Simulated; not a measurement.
System: chalcopyrite AgAlS₂. Method: PBE0+SOC (plane waves, PAW).

Numerical settings: plane-wave cutoff 460 eV, 6×6×6 k mesh, Fermi–Dirac smearing 0.01 eV, PAW data made under PBE.

Cell (measured lattice):

```xyz
8
Lattice="-2.8600 2.8600 5.0650 2.8600 -2.8600 5.0650 2.8600 2.8600 -5.0650" Properties=species:S:1:pos:R:3 pbc="T T T"
Al     0.0000     0.0000     5.0650
Al     2.8600     0.0000     2.5325
Ag     0.0000     0.0000     0.0000
Ag     0.0000     2.8600     2.5325
S      1.2139     1.4300     6.3313
S      1.4300    -1.2139     3.7988
S      1.6461     1.4300     1.2663
S      1.4300     4.0739    -1.2663
```

Question: Predict the band gap.

Answer: 
- band gap: 3.80 eV (on the SCF k mesh) (direct)

Measured, for comparison: band gap 3.6 eV (temperature not stated, no zero-point or thermal correction, direct or pseudo-direct at Γ; as tabulated in Ghosh et al. (2024), arXiv:2401.16805).

Note: cell and atoms aren't relaxed at this level (largest force component 0.44 eV/Å, pressure 1.6 GPa).

Computed values are for the static lattice.

The result took very roughly 70 core-minutes.
